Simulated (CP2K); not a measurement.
**C2H5N (N-methylmethanimine) at PM3**

Aim: the energy change on altering one bond length of C2H5N (N-methylmethanimine) at PM3, from 2 runs. 

The calculation is run with CP2K 2026.2.

3 further runs of the same task are left out: 3 that didn't finish.

**Experimental background.**

NIST CCCBDB quotes, for the gas: dipole moment 1.53 D.

The runs below are set against these values where they give the same quantity.

## Step 1: Starting point

The species is C2H5N (8 atoms), meant as a singlet with charge 0. As SMILES, `C=NC`. The shape is that of a PBE0-D4/def2-TZVP optimisation.

Bond lengths: C1–N2 1.257 Å, N2–C3 1.439 Å, C1–H4 1.100 Å, C1–H5 1.090 Å, C3–H6 1.100 Å, C3–H7 1.093 Å, C3–H8 1.093 Å. Angles: C1–N2–C3 117.9°, N2–C1–H4 123.2°, N2–C1–H5 119.4°, N2–C3–H6 113.7°, N2–C3–H7 109.0°, N2–C3–H8 109.1°, H4–C1–H5 117.3°, H6–C3–H7 109.1°, H6–C3–H8 109.1°, H7–C3–H8 106.7°.

## Step 2: The energy at PM3

Input file molecule.xyz:

```xyz
8

C     -0.710300     0.748600    -0.789300
N      0.446000     0.313400    -0.558400
C      0.623700    -0.564000     0.568100
H     -1.585200     0.492200    -0.173900
H     -0.872600     1.413800    -1.636900
H     -0.302900    -0.759200     1.127700
H      1.036200    -1.514100     0.218000
H      1.365100    -0.130600     1.244700
```

Input file run.inp:

```
&GLOBAL
    PROJECT_NAME run
    RUN_TYPE ENERGY
    PRINT_LEVEL MEDIUM
&END GLOBAL

&FORCE_EVAL
    METHOD QUICKSTEP
    &DFT
        CHARGE 0
        MULTIPLICITY 1
        &QS
            METHOD PM3
            EPS_DEFAULT 1.0E-10
            &SE
                &COULOMB
                    CUTOFF [angstrom] 50
                    RC_RANGE [angstrom] 0
                &END COULOMB
                &EXCHANGE
                    CUTOFF [angstrom] 50
                    RC_RANGE [angstrom] 0
                &END EXCHANGE
            &END SE
        &END QS
        &POISSON
            PERIODIC NONE
            POISSON_SOLVER ANALYTIC
        &END POISSON
        &SCF
            SCF_GUESS ATOMIC
            EPS_SCF 1.0E-06
            MAX_SCF 80
            &DIAGONALIZATION
                ALGORITHM STANDARD
            &END DIAGONALIZATION
            &MIXING
                METHOD DIRECT_P_MIXING
                ALPHA 0.4
            &END MIXING
        &END SCF
        &PRINT
            &MOMENTS
                PERIODIC F
                REFERENCE COM
                MAX_MOMENT 1
            &END MOMENTS
            &MO ON
                ENERGIES T
                OCCUPATION_NUMBERS T
                NDIGITS 6
                &EACH
                    QS_SCF 0
                &END EACH
                ADD_LAST NUMERIC
            &END MO
            &HIRSHFELD OFF
            &END HIRSHFELD
        &END PRINT
    &END DFT
    &SUBSYS
        &CELL
            ABC [angstrom] 15 14.9 14.9
            PERIODIC NONE
        &END CELL
        &TOPOLOGY
            COORD_FILE_NAME molecule.xyz
            COORD_FILE_FORMAT XYZ
            &CENTER_COORDINATES
            &END CENTER_COORDINATES
        &END TOPOLOGY
    &END SUBSYS
&END FORCE_EVAL
```

The run is started by

```console
$ OMP_NUM_THREADS=1 cp2k.psmp -i run.inp -o run.out
```

Output:

```text
CP2K| version string:                                       CP2K version 2026.2
[...]
 GLOBAL| Method name                                                        CP2K
[...]
 GLOBAL| Run type                                                         ENERGY
[...]
                             - Atoms:                                          8
[...]
                             - Spherical basis functions:                     17
[...]
 Number of electrons:                                                         18
[...]
     1 P_Mix/Diag. 0.40E+00    0.0     0.71891652       -12.3028013163 -1.23E+01
[...]
    15 DIIS/Diag.  0.17E-06    0.0     0.00000059       -17.4832108392 -1.07E-11
  *** SCF run converged in    15 steps ***
  Core-core repulsion energy [eV]:                            921.93635407203419
  Core Hamiltonian energy [eV]:                              -719.41549651732373
  Two-electron integral energy [eV]:                        -1356.52643749168578
  Electronic energy [eV]:                                   -1397.67871526316662
  Total energy [eV]:                                         -475.74236119113237
  Atomic reference energy [eV]:                               476.45812216385292
  Heat of formation [kcal/mol]:                                16.50584145538370
[...]
 SE_DIPOLE| Moment [Debye]          1.31188606       0.41901325      -0.96522814
 SE_DIPOLE| Derivative [a.u.]       0.00000000       0.00000000       0.00000000
 ENERGY| Total FORCE_EVAL ( QS ) energy [hartree]            -17.483210839220412
[...]
```

It took 0.26 s on 1 thread of Arm Neoverse V1, shared host.

## Step 3: The distorted shape, same level

Input file molecule.xyz:

```xyz
8

C     -0.579027     0.787071    -0.881637
N      0.577273     0.351871    -0.650737
C      0.754973    -0.525529     0.475763
H     -1.585200     0.492200    -0.173900
H     -0.741327     1.452271    -1.729237
H     -0.171627    -0.720729     1.035363
H      1.167473    -1.475629     0.125663
H      1.496373    -0.092129     1.152363
```

Input file job.inp:

```
&FORCE_EVAL
   METHOD QUICKSTEP
   &DFT
      ! Quickstep
      &QS
         METHOD PM3
         EPS_DEFAULT 1.0E-10
         &SE
            &COULOMB
               CUTOFF [angstrom] 50
               RC_RANGE [angstrom] 0
            &END COULOMB
            &EXCHANGE
               CUTOFF [angstrom] 50
               RC_RANGE [angstrom] 0
            &END EXCHANGE
         &END SE
      &END QS
      ! cluster boundary conditions
      &POISSON
         PERIODIC NONE
         POISSON_SOLVER ANALYTIC
      &END POISSON
      ! self-consistent field
      &SCF
         SCF_GUESS ATOMIC
         EPS_SCF 1.0E-06
         MAX_SCF 80
         &DIAGONALIZATION
            ALGORITHM STANDARD
         &END DIAGONALIZATION
         &MIXING
            METHOD DIRECT_P_MIXING
            ALPHA 0.4
         &END MIXING
      &END SCF
      ! extra output
      &PRINT
         &MOMENTS
            PERIODIC F
            REFERENCE COM
            MAX_MOMENT 1
         &END MOMENTS
         &MO ON
            ENERGIES T
            OCCUPATION_NUMBERS T
            NDIGITS 6
            &EACH
               QS_SCF 0
            &END EACH
            ADD_LAST NUMERIC
         &END MO
         &HIRSHFELD OFF
         &END HIRSHFELD
      &END PRINT
   &END DFT
   &SUBSYS
      &CELL
         ABC 15.1 14.9 14.9
         PERIODIC NONE
      &END CELL
      &TOPOLOGY
         COORD_FILE_NAME molecule.xyz
         COORD_FILE_FORMAT XYZ
         &CENTER_COORDINATES
         &END CENTER_COORDINATES
      &END TOPOLOGY
   &END SUBSYS
&END FORCE_EVAL

&GLOBAL
   PROJECT_NAME job
   RUN_TYPE ENERGY
   PRINT_LEVEL MEDIUM
&END GLOBAL
```

The run is started by

```console
$ OMP_NUM_THREADS=1 cp2k.psmp -i job.inp > job.out 2>&1
```

Output:

```text
CP2K| version string:                                       CP2K version 2026.2
[...]
 GLOBAL| Method name                                                        CP2K
[...]
 GLOBAL| Run type                                                         ENERGY
[...]
                             - Atoms:                                          8
[...]
                             - Spherical basis functions:                     17
[...]
 Number of electrons:                                                         18
[...]
     1 P_Mix/Diag. 0.40E+00    0.0     0.71713580       -12.3507667097 -1.24E+01
[...]
    15 DIIS/Diag.  0.20E-06    0.0     0.00000073       -17.4709884059 -1.02E-11
  *** SCF run converged in    15 steps ***
  Core-core repulsion energy [eV]:                            915.40670984390601
  Core Hamiltonian energy [eV]:                              -718.38876449987595
  Two-electron integral energy [eV]:                        -1344.85543442180460
  Electronic energy [eV]:                                   -1390.81648171077836
  Total energy [eV]:                                         -475.40977186687223
  Atomic reference energy [eV]:                               476.45812216385292
  Heat of formation [kcal/mol]:                                24.17553408353218
[...]
 SE_DIPOLE| Moment [Debye]          1.31402974       0.40965122      -0.95325559
 SE_DIPOLE| Derivative [a.u.]       0.00000000       0.00000000       0.00000000
 ENERGY| Total FORCE_EVAL ( QS ) energy [hartree]            -17.470988405917740
[...]
```

It took 0.26 s on 1 thread of Arm Neoverse V1, shared host.

## Step 4: Results

At PM3:

```
                                                         quantity          value
                                        first shape: total energy   -17.48321 Eh
                                       first shape: dipole moment         1.68 D
                                         first shape: HOMO energy      -10.07 eV
                                   first shape: heat of formation  16.5 kcal/mol
                                    distorted shape: total energy   -17.47099 Eh
                                   distorted shape: dipole moment         1.67 D
                                     distorted shape: HOMO energy      -10.02 eV
                               distorted shape: heat of formation  24.2 kcal/mol
energy change with the C1–H4 bond stretched from 1.100 to 1.265 Å       0.333 eV
```

In words: With the C1–H4 bond stretched from 1.100 to 1.265 Å the energy rises by 0.33 eV (7.7 kcal/mol). The first shape isn't relaxed at this level, so the change isn't measured from a minimum. Experiment gives 1.53 D for the dipole moment (NIST CCCBDB), so the computed value is 0.15 D (10 %) too high.
